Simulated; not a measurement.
## MgF2: computed property card

MgF2:
```cif
data_F4Mg2
_chemical_formula_sum 'Mg2 F4'
_space_group_name_H-M_alt 'P 1'
_space_group_IT_number 1
_cell_length_a 4.64209
_cell_length_b 4.64209
_cell_length_c 3.05601
_cell_angle_alpha 90.000
_cell_angle_beta 90.000
_cell_angle_gamma 90.000
loop_
_space_group_symop_operation_xyz
  'x, y, z'
loop_
_atom_site_label
_atom_site_type_symbol
_atom_site_fract_x
_atom_site_fract_y
_atom_site_fract_z
_atom_site_occupancy
Mg1 Mg 0.50000 0.50000 0.50000 1
Mg2 Mg 0.00000 0.00000 0.00000 1
F1 F 0.69658 0.69658 0.00000 1
F2 F 0.30342 0.30342 0.00000 1
F3 F 0.80342 0.19658 0.50000 1
F4 F 0.19658 0.80342 0.50000 1
```

Space group P4_2/mnm (No. 136), rutile; conventional cell a = b = 4.6421 Å, c = 3.0560 Å, α = β = γ = 90.00°.

Method: the unnamed program at the HSE06 level (PAW). Structure relaxed to zero pressure with the same functional. Other levels are named where they apply.

Cell and energy:

```json
{
 "volume_per_atom": "10.98 Å³",
 "density": "3.14 g/cm³"
}
```

Electronic structure:

```json
{
  "band_gap": "9.39 eV (direct)",
  "valence_band_maximum": "at Γ",
  "conduction_band_minimum": "at Γ"
}
```

Mechanics:

```json
{
 "Bulk modulus (Birch–Murnaghan fit)": "99.2 GPa",
 "Pressure derivative B′": "4.7"
}
```

Charges:

```json
{
 "bader_charges": "Mg +1.79, F -0.90 e"
}
```

Measured values beside these (the calculation is for a static lattice, so differences also hold thermal and zero-point effects unless the basis says static lattice):

| quantity | measured | HSE06 | basis and source |
|---|---|---|---|
| gap (eV) | 12.40 | 9.39 | temperature not stated; as given in Andrés Aguado, Andrés Ayuela, José M. López et al., Journal of the Physical Society of Japan (1999), arXiv:cond-mat/9901145 |

The cell was relaxed with HSE06 under the symmetry of its start. The hybrid was solved on a coarse mesh, the path and, where they were found, the r²SCAN edge points; its band edges are the extreme levels among these.

Potentials: the earlier of the program's two PAW sets. The files were generated under PBE; for other functionals the program regenerates the frozen cores, and for LDA and PBEsol the local potential too.
